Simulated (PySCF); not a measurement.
# CH2O: excited-state relaxation, vibronic structure

Wanted: excited-state relaxation, vibronic structure for CH2O (`C=O`).

Computed with PySCF 2.14.0 and routines of our own; the level stands in each step. Atoms count from 0.

**What is known from experiment.**

Formaldehyde is a planar molecule in its electronic ground state, X̃ ¹A₁. The ground-state rotational constants from earlier work, based on microwave frequencies and combination differences, are A″ = 281970.572 ± 0.024 MHz, B″ = 38836.0455 ± 0.0013 MHz and C″ = 34002.2034 ± 0.0012 MHz, as quoted in [1]. A fit to the Doppler-limited ultraviolet 2₀¹4₀³ band of the vapour at 293 K and 50 Pa gives 281970.85 ± 0.27, 38836.53 ± 0.27 and 34002.67 ± 0.16 MHz [1]. The two sets differ by less than 0.5 MHz, though for C″ this is about three times the fit uncertainty; the earlier set is the more precise. All these constants include zero-point motion. Those of the equilibrium structure are higher, by roughly 1 % for A and less for B and C.

The near-ultraviolet absorption leads to the Ã ¹A₂ state, which is pyramidal at equilibrium. Laser absorption at 293 K places the origin of the 2₀¹4₀³ band at 30340.08 cm⁻¹ and that of the 2₀²4₀¹ band at 919120592 ± 48 MHz, where the uncertainty is that of the fit only and the absolute accuracy is about 600 MHz [1]. Both upper levels carry quanta of C=O stretching and out-of-plane bending, so neither origin is a vertical or a 0–0 excitation energy. The upper-state constants A′, B′ and C′ are 246402.8 ± 4.0, 33158.0 ± 1.9 and 30268.8 ± 2.3 MHz for the level 2¹4³, and 259111.6 ± 4.3, 32952.3 ± 3.3 and 29764.4 ± 3.9 MHz for 2²4¹ [1]. Data at the high-wavenumber end were excluded from the 2₀¹4₀³ fit because line positions there were strongly perturbed [1].

Dual-comb spectroscopy of the vapour, at a resolution of 50 GHz, identified individual rovibronic transitions at 873.8, 874.6 and 875.4 THz (each ± 0.1 THz) in the 4₀³ band, and at 884.5 ± 0.2, 885.3 ± 0.2 and 886.2 ± 0.1 THz in the 2₀¹4₀¹ band [2]. These are not band maxima.

Photoionization of the gas, made by pyrolysis of paraformaldehyde, gives an appearance energy of 10.88 ± 0.04 eV for H₂CO⁺, from a linear extrapolation at threshold [3]. The source finds it in excellent agreement with the literature ionization energy [3].

The vibrational frequencies come from molecules in cold solids. In an argon matrix at 11 K, formaldehyde from irradiated methanol ice has its C=O stretch at 1742.1 cm⁻¹ and its CH₂ scissoring mode at 1499.1 cm⁻¹ [5]. Formaldehyde ice at 15 K absorbs near 1727 cm⁻¹ and at 1499 and 1253 cm⁻¹ [4]; the last band is probably the CH₂ rock. Formaldehyde formed from OCS and hydrogen atoms on amorphous water ice at 10 K has bands at 1720 and 1500 cm⁻¹ [6]. The C=O stretch is thus 15 to 22 cm⁻¹ lower in the ices than in argon, presumably through stronger intermolecular interactions, while the scissoring mode hardly moves. For the C=O stretch, the argon value is the closest of these to the free molecule. Harmonic frequencies for both modes lie higher than the observed fundamentals, by roughly 30 cm⁻¹, because of anharmonicity.

Sources

[1] "Spectroscopy of formaldehyde in the 30140-30790cm^-1 range" (2008, arXiv:0804.0207)
[2] "Broadband near-ultraviolet dual comb spectroscopy" (2023, arXiv:2312.07038)
[3] "Experimental Characterization of the Isomer-Selective Generation of the Astrochemically Relevant Hydroxymethylene Radical Cation (HCOH•+/DCOH•+)" (2024, doi:10.1021/acs.jpclett.4c02374)
[4] "H-atom addition and abstraction reactions in mixed CO, H2CO and CH3OH ices: an extended view on complex organic molecule formation" (2016, arXiv:1606.01049)
[5] "VIZSLA -- Versatile Ice Zigzag Sublimation Setup for Laboratory Astrochemistry" (2021, arXiv:2107.00445)
[6] "Successive H-atom addition to solid OCS on compact amorphous solid water" (2021, arXiv:2109.02296)

This is context; the session makes no direct comparison.

## (1) The starting structure

4 atoms, charge 0, multiplicity 1; geometry from: GFN2-xTB.

## (2) Relaxing the molecule at BHandHLYP/6-31+G*

Job settings and geometry (Å):

```
{"job": {"xc": "BHandHLYP", "basis": "6-31+G*", "grid": 1, "kind": "geom"}, "charge": 0, "multiplicity": 1}
C      0.003175     0.001019    -0.005928
O      1.176539    -0.209213    -0.014559
H     -0.748437    -0.806190     0.003826
H     -0.421043     1.019157    -0.006192
```

Started as:

```sh
> OMP_NUM_THREADS=1 python excited_run.py task.json out
```

The driver reads the jobs from task.json and runs them one after another.

Standard output:

```text
step   0  E = -114.44011704  max force = 0.013225
step   1  E = -114.44026317  max force = 0.003818
step   2  E = -114.44026220  max force = 0.002112
step   3  E = -114.44027619  max force = 0.000779
step   4  E = -114.44027732  max force = 0.000284
optimisation converged
```

Run time: 1.8 s. Hardware: 1 thread of Arm Neoverse V1, shared host; peak memory 0.23 GiB.

The steps of the relaxation:

```csv
step,energy from step 0 (eV),largest force component (eV/Å)
0,0.0000,0.6801
1,-0.0040,0.1963
2,-0.0040,0.1086
3,-0.0043,0.0401
4,-0.0044,0.0146
```

Close pairs (by a distance rule), those that changed most:

```csv
bond,before (Å),after (Å),change (Å)
C0–H2,1.103,1.097,-0.006
C0–H3,1.103,1.097,-0.006
C0–O1,1.192,1.196,+0.004
```

The end geometry stands in the next job.

```csv
at the end point,value
point group (found at 0.08 Å tolerance),C2v
"rotational constants (GHz, main isotopes)","288.5, 39.480, 34.727"
dipole moment (D),2.67
```

## (3) Excited-state relaxation: TDA BHandHLYP/6-31+G*

Job settings and geometry (Å):

```
{"job": {"kind": "xopt", "state": "S1", "method": "TDA", "freq": true, "xc": "BHandHLYP", "basis": "6-31+G*", "grid": 1}, "charge": 0, "multiplicity": 1}
C     -0.007068     0.004080    -0.005134
O      1.125635    -0.380382    -0.011708
H     -0.853529    -0.692966     0.017676
H     -0.254786     1.072338    -0.023870
```

Level: TDA BHandHLYP/6-31+G* excited-state geometry optimisation, gas phase.

Standard output:

```text
final grid: 15304 points
cycle   1  E = -114.3430328112  dE =  2.348e-01  |g| = 6.666e-01  |ddm| = 1.719e+00
cycle   2  E = -114.2051675194  dE =  1.379e-01  |g| = 1.103e+00  |ddm| = 1.320e+00
cycle   3  E = -114.4400275886  dE = -2.349e-01  |g| = 2.456e-02  |ddm| = 8.342e-01
cycle   4  E = -114.4402435757  dE = -2.160e-04  |g| = 1.031e-02  |ddm| = 3.734e-02
cycle   5  E = -114.4402724826  dE = -2.891e-05  |g| = 3.886e-03  |ddm| = 1.424e-02
cycle   6  E = -114.4402769340  dE = -4.451e-06  |g| = 1.111e-03  |ddm| = 4.960e-03
cycle   7  E = -114.4402773160  dE = -3.820e-07  |g| = 1.598e-04  |ddm| = 2.015e-03
cycle   8  E = -114.4402773217  dE = -5.713e-09  |g| = 1.289e-05  |ddm| = 1.855e-04
cycle   9  E = -114.4402773218  dE = -4.084e-11  |g| = 7.191e-07  |ddm| = 1.821e-05
converged SCF energy = -114.4402773218

vertical S1 at the ground-state geometry: 4.2601 eV
step    E(state)/Eh    max force   excitation/eV  root
  0    -114.28443061   0.108414     4.2298      1
  1    -114.29107317   0.019513     3.8280      1
  2    -114.29231041   0.009015     3.7802      1
  3    -114.29266277   0.002782     3.6920      1
  4    -114.29278873   0.005300     3.5189      1
  5    -114.29286268   0.005162     3.5377      1
  6    -114.29298162   0.002292     3.5118      1
  7    -114.29299912   0.002337     3.4288      1
  8    -114.29301459   0.000748     3.4819      1
  9    -114.29301827   0.000369     3.4717      1
optimisation converged
vertical emission 3.4717 eV, adiabatic 4.0071 eV, Stokes shift 0.7885 eV, reorganisation 0.2530 (excited) and 0.5355 eV (ground)
in 1,4-dioxane: absorption 4.3267 eV (f = 0.0000, root 1), emission 3.5625 eV (f = 0.0008, root 1)
in water: absorption 4.4316 eV (f = 0.0000, root 1), emission 3.6871 eV (f = 0.0010, root 1)
zero-point change -0.0970 eV, 0-0 energy 3.9101 eV
frequencies of the excited state (cm-1): 533 942 1371 1503 3138 3237
```

Run time: 27 s. Hardware: 1 thread of Arm Neoverse V1, shared host; peak memory 0.26 GiB.

In short:

```csv
quantity,value
"vertical absorption, S1",4.26 eV
"adiabatic energy, S1",4.01 eV
"vertical emission, S1",3.47 eV
"Stokes shift, S1",0.79 eV
"geometry moved (RMSD), S1",0.140 Å
```

Bonds of the start that changed most:

```csv
bond,start (Å),end (Å)
C0–O1,1.196,1.278
C0–H2,1.097,1.087
C0–H3,1.097,1.088
```

## (4) Excited-state relaxation: UKS BHandHLYP/6-31+G*

Job settings and geometry (Å):

```
{"job": {"kind": "xopt", "state": "T1", "method": "UKS", "freq": true, "xc": "BHandHLYP", "basis": "6-31+G*", "grid": 1}, "charge": 0, "multiplicity": 1}
C     -0.007068     0.004080    -0.005134
O      1.125635    -0.380382    -0.011708
H     -0.853529    -0.692966     0.017676
H     -0.254786     1.072338    -0.023870
```

Level: UKS BHandHLYP/6-31+G* excited-state geometry optimisation, gas phase.

Standard output:

```text
final grid: 15304 points
cycle   1  E = -114.3430328112  dE =  2.348e-01  |g| = 6.666e-01  |ddm| = 1.719e+00
cycle   2  E = -114.2051675194  dE =  1.379e-01  |g| = 1.103e+00  |ddm| = 1.320e+00
cycle   3  E = -114.4400275886  dE = -2.349e-01  |g| = 2.456e-02  |ddm| = 8.342e-01
cycle   4  E = -114.4402435757  dE = -2.160e-04  |g| = 1.031e-02  |ddm| = 3.734e-02
cycle   5  E = -114.4402724826  dE = -2.891e-05  |g| = 3.886e-03  |ddm| = 1.424e-02
cycle   6  E = -114.4402769340  dE = -4.451e-06  |g| = 1.111e-03  |ddm| = 4.960e-03
cycle   7  E = -114.4402773160  dE = -3.820e-07  |g| = 1.598e-04  |ddm| = 2.015e-03
cycle   8  E = -114.4402773217  dE = -5.713e-09  |g| = 1.289e-05  |ddm| = 1.855e-04
cycle   9  E = -114.4402773218  dE = -4.084e-11  |g| = 7.191e-07  |ddm| = 1.821e-05
converged SCF energy = -114.4402773218

vertical T1 at the ground-state geometry: 3.2928 eV
step    E(state)/Eh    max force   <S^2>
  0    -114.32032099   0.150801    2.0094
  1    -114.33334554   0.034400    2.0088
  2    -114.33614510   0.019305    2.0089
  3    -114.33765416   0.010302    2.0089
  4    -114.33790653   0.015484    2.0090
  5    -114.33849174   0.010850    2.0090
  6    -114.33825663   0.011181    2.0089
  7    -114.33877566   0.003642    2.0089
  8    -114.33885203   0.001280    2.0090
  9    -114.33886872   0.001003    2.0090
 10    -114.33887205   0.000305    2.0090
optimisation converged
vertical emission 1.6736 eV, adiabatic 2.7594 eV, Stokes shift 1.6192 eV, reorganisation 0.5334 (excited) and 1.0858 eV (ground)
zero-point change -0.0877 eV, 0-0 energy 2.6717 eV
frequencies of the excited state (cm-1): 802 970 1290 1426 3136 3251
```

Wall time 18 s (1 thread of Arm Neoverse V1, shared host); peak memory 0.26 GiB.

From this job:

```csv
quantity,value
"vertical gap at the ground-state geometry, T1",3.29 eV
"adiabatic energy, T1",2.76 eV
"vertical gap at the relaxed geometry, T1",1.67 eV
"difference of the two gaps, T1",1.62 eV
"geometry moved (RMSD), T1",0.204 Å
```

Bonds of the start that changed most:

```csv
bond,start (Å),end (Å)
C0–O1,1.196,1.315
C0–H2,1.097,1.086
C0–H3,1.097,1.086
```

## (5) Excited-state relaxation: TDA BHandHLYP/6-31+G*

Job settings and geometry (Å):

```
{"job": {"kind": "xopt", "state": "T1", "method": "TDA", "xc": "BHandHLYP", "basis": "6-31+G*", "grid": 1}, "charge": 0, "multiplicity": 1}
C     -0.007068     0.004080    -0.005134
O      1.125635    -0.380382    -0.011708
H     -0.853529    -0.692966     0.017676
H     -0.254786     1.072338    -0.023870
```

Method: TDA BHandHLYP/6-31+G* excited-state geometry optimisation, gas phase.

Standard output:

```text
final grid: 15304 points
cycle   1  E = -114.3430328112  dE =  2.348e-01  |g| = 6.666e-01  |ddm| = 1.719e+00
cycle   2  E = -114.2051675194  dE =  1.379e-01  |g| = 1.103e+00  |ddm| = 1.320e+00
cycle   3  E = -114.4400275886  dE = -2.349e-01  |g| = 2.456e-02  |ddm| = 8.342e-01
cycle   4  E = -114.4402435757  dE = -2.160e-04  |g| = 1.031e-02  |ddm| = 3.734e-02
cycle   5  E = -114.4402724826  dE = -2.891e-05  |g| = 3.886e-03  |ddm| = 1.424e-02
cycle   6  E = -114.4402769340  dE = -4.451e-06  |g| = 1.111e-03  |ddm| = 4.960e-03
cycle   7  E = -114.4402773160  dE = -3.820e-07  |g| = 1.598e-04  |ddm| = 2.015e-03
cycle   8  E = -114.4402773217  dE = -5.713e-09  |g| = 1.289e-05  |ddm| = 1.855e-04
cycle   9  E = -114.4402773218  dE = -4.084e-11  |g| = 7.191e-07  |ddm| = 1.821e-05
converged SCF energy = -114.4402773218

vertical T1 at the ground-state geometry: 3.5673 eV
step    E(state)/Eh    max force   excitation/eV  root
  0    -114.30996876   0.119727     3.5349      1
  1    -114.31792461   0.025906     2.8663      1
  2    -114.32082715   0.010546     2.7341      1
  3    -114.32171511   0.009462     2.3364      1
  4    -114.32062766   0.012656     2.4454      1
  5    -114.32224521   0.005683     2.3340      1
  6    -114.32177639   0.008025     2.0104      1
  7    -114.32238782   0.004360     2.2101      1
  8    -114.32244598   0.002053     2.3361      1
  9    -114.32248058   0.001205     2.2844      1
 10    -114.32248619   0.000736     2.2626      1
 11    -114.32248633   0.000291     2.2641      1
optimisation converged
vertical emission 2.2641 eV, adiabatic 3.2053 eV, Stokes shift 1.3032 eV, reorganisation 0.3620 (excited) and 0.9412 eV (ground)
```

Run time: 8.2 s. Hardware: 1 thread of Arm Neoverse V1, shared host; peak memory 0.28 GiB.

In short:

```csv
quantity,value
"vertical gap at the ground-state geometry, T1",3.57 eV
"adiabatic energy, T1",3.21 eV
"vertical gap at the relaxed geometry, T1",2.26 eV
"difference of the two gaps, T1",1.30 eV
"geometry moved (RMSD), T1",0.218 Å
```

Bonds of the start that changed most:

```csv
bond,start (Å),end (Å)
C0–O1,1.196,1.277
C0–H3,1.097,1.093
C0–H2,1.097,1.093
```

## (6) Vibronic structure: TDA BHandHLYP/6-31+G*

Job settings and geometry (Å):

```
{"job": {"kind": "vib", "tda": true, "freq": true, "xc": "BHandHLYP", "basis": "6-31+G*", "grid": 1}, "charge": 0, "multiplicity": 1}
C     -0.007068     0.004080    -0.005134
O      1.125635    -0.380382    -0.011708
H     -0.853529    -0.692966     0.017676
H     -0.254786     1.072338    -0.023870
```

With the program's defaults for keys left out, this is: TDA BHandHLYP/6-31+G* vertical-gradient vibronic structure (displaced harmonic oscillators, Condon), gas phase.

Standard output:

```text
final grid: 15304 points
cycle   1  E = -114.3430328112  dE =  2.348e-01  |g| = 6.666e-01  |ddm| = 1.719e+00
cycle   2  E = -114.2051675194  dE =  1.379e-01  |g| = 1.103e+00  |ddm| = 1.320e+00
cycle   3  E = -114.4400275886  dE = -2.349e-01  |g| = 2.456e-02  |ddm| = 8.342e-01
cycle   4  E = -114.4402435757  dE = -2.160e-04  |g| = 1.031e-02  |ddm| = 3.734e-02
cycle   5  E = -114.4402724826  dE = -2.891e-05  |g| = 3.886e-03  |ddm| = 1.424e-02
cycle   6  E = -114.4402769340  dE = -4.451e-06  |g| = 1.111e-03  |ddm| = 4.960e-03
cycle   7  E = -114.4402773160  dE = -3.820e-07  |g| = 1.598e-04  |ddm| = 2.015e-03
cycle   8  E = -114.4402773217  dE = -5.713e-09  |g| = 1.289e-05  |ddm| = 1.855e-04
cycle   9  E = -114.4402773218  dE = -4.084e-11  |g| = 7.191e-07  |ddm| = 1.821e-05
converged SCF energy = -114.4402773218

Singlet excitations (eV, f): 4.260 (0.0000)  7.770 (0.0287)  8.466 (0.0405)  8.797 (0.0653)  9.241 (0.0000)  9.546 (0.0011)

State S1  4.2601 eV  f = 0.00000  H->L 0.93
  relaxed dipole 1.555 D, largest gradient of the excitation energy 0.1172 Eh/bohr
  mode    cm-1        S   lambda/meV  Raman
    4   1918.7    0.8134     193.5   1.000
    3   1601.5    0.0295       5.8   0.025
    5   3063.7    0.0138       5.2   0.043
  reorganisation energy 0.2046 eV, total S 0.857, 0-0 4.0555 eV
  absorption maximum 4.056 eV, width 0.272 eV

State S3  8.4660 eV  f = 0.04051  H->L+2 0.92
  relaxed dipole 0.988 D, largest gradient of the excitation energy 0.0493 Eh/bohr
  mode    cm-1        S   lambda/meV  Raman
    4   1918.7    0.0974      23.2   1.000
    5   3063.7    0.0315      11.9   0.823
    3   1601.5    0.0055       1.1   0.040
  reorganisation energy 0.0362 eV, total S 0.134, 0-0 8.4297 eV
  absorption maximum 8.430 eV, width 0.038 eV

State S4  8.7969 eV  f = 0.06527  H->L+3 0.99
  relaxed dipole 0.567 D, largest gradient of the excitation energy 0.0494 Eh/bohr
  mode    cm-1        S   lambda/meV  Raman
    3   1601.5    0.1904      37.8   1.000
    4   1918.7    0.0707      16.8   0.533
    5   3063.7    0.0190       7.2   0.365
  reorganisation energy 0.0618 eV, total S 0.280, 0-0 8.7351 eV
  absorption maximum 8.735 eV, width 0.038 eV

State T1  3.5673 eV  f = 0.00000  H->L 0.91
  relaxed dipole 1.408 D, largest gradient of the excitation energy 0.1286 Eh/bohr
  mode    cm-1        S   lambda/meV  Raman
    4   1918.7    0.9325     221.8   1.000
    5   3063.7    0.0302      11.5   0.083
    3   1601.5    0.0171       3.4   0.013
  reorganisation energy 0.2367 eV, total S 0.980, 0-0 3.3306 eV
  absorption maximum 3.569 eV, width 0.274 eV
```

Run time: 1.1 s. Hardware: 1 thread of Arm Neoverse V1, shared host; peak memory 0.28 GiB.

## (7) Outcome

```
                                                                                                quantity                     value
                                                                                             point group                       C2v
                                                                    rotational constants (main isotopes)  288.48, 39.48, 34.73 GHz
                                                 vertical absorption, S1 (step 3, TDA BHandHLYP/6-31+G*)                   4.26 eV
                                                    adiabatic energy, S1 (step 3, TDA BHandHLYP/6-31+G*)                   4.01 eV
                                                   vertical emission, S1 (step 3, TDA BHandHLYP/6-31+G*)                   3.47 eV
                                                        Stokes shift, S1 (step 3, TDA BHandHLYP/6-31+G*)                   0.79 eV
                           vertical gap at the ground-state geometry, T1 (step 4, UKS BHandHLYP/6-31+G*)                   3.29 eV
                                                    adiabatic energy, T1 (step 4, UKS BHandHLYP/6-31+G*)                   2.76 eV
                                vertical gap at the relaxed geometry, T1 (step 4, UKS BHandHLYP/6-31+G*)                   1.67 eV
                                          difference of the two gaps, T1 (step 4, UKS BHandHLYP/6-31+G*)                   1.62 eV
                           vertical gap at the ground-state geometry, T1 (step 5, TDA BHandHLYP/6-31+G*)                   3.57 eV
                                                    adiabatic energy, T1 (step 5, TDA BHandHLYP/6-31+G*)                   3.21 eV
                                vertical gap at the relaxed geometry, T1 (step 5, TDA BHandHLYP/6-31+G*)                   2.26 eV
                                          difference of the two gaps, T1 (step 5, TDA BHandHLYP/6-31+G*)                   1.30 eV
S1: vertical, reorganisation, 0-0, total S (step 6, TDA BHandHLYP/6-31+G*, modes from BHandHLYP/6-31+G*)  4.26, 0.20, 4.06 eV; 0.9
S3: vertical, reorganisation, 0-0, total S (step 6, TDA BHandHLYP/6-31+G*, modes from BHandHLYP/6-31+G*)  8.47, 0.04, 8.43 eV; 0.1
S4: vertical, reorganisation, 0-0, total S (step 6, TDA BHandHLYP/6-31+G*, modes from BHandHLYP/6-31+G*)  8.80, 0.06, 8.74 eV; 0.3
```

The optimisation took 4 steps and gained 0.004 eV; among the close pairs (by a distance rule), C0–H2 changed most, from 1.103 to 1.097 Å. In step 3 (excited-state relaxation), among the bonds C0–O1 changes most, from 1.196 to 1.278 Å. In step 4 (excited-state relaxation), among the bonds C0–O1 changes most, from 1.196 to 1.315 Å. Where no frequencies were run, the relaxed excited state may be a saddle. In step 5 (excited-state relaxation), among the bonds C0–O1 changes most, from 1.196 to 1.277 Å. The atoms move far more than that, so angles or torsions carry the main change. The vibronic model keeps the ground-state modes and shifts them along the gradient alone, so it can miss much of the relaxation that a full optimisation finds. ΔSCF (UKS) and response values aren't on one footing and may follow different states, so their differences aren't method errors alone, and singlets and triplets from the two don't rank.
